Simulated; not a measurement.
In the unnamed program at the PBE level (PAW), P in the black phosphorus structure (Cmce) relaxes to a = 3.311 Å, b = 11.294 Å, c = 4.566 Å. P has 3 nearest neighbours from 2.23 Å (trigonal pyramidal).

The Kohn–Sham gap is 0.14 eV (direct).

An equation-of-state fit gives a bulk modulus of 7.3 GPa.

Measured, for comparison: gap (eV) 0.35 [temperature not stated; as given in arXiv:1807.05623] against 0.14; V (Å³/atom) 18.97 [temperature not stated; as given in S. Appalakondaiah, G. Vaitheeswaran, S. Lebègue et al., Physical Review B (2012), arXiv:1211.3512] against 21.34; B₀ (GPa) 29.8 [room temperature; as given in Hermann Muhammad, Mohamed Mezouar, Gaston Garbarino et al., Nanoscale (2024), arXiv:2307.07533] against 7.3. The calculation is for a static lattice.

The PBE relaxation kept the symmetry of its start. The volume lies 12 % above the measured one (temperature not stated; as given in S. Appalakondaiah, G. Vaitheeswaran, S. Lebègue et al., Physical Review B (2012), arXiv:1211.3512). A crystal of weakly bound layers computed without a dispersion correction: the cell and the soft elastic constants depend strongly on that.

Potentials: the later of the program's two PAW sets.
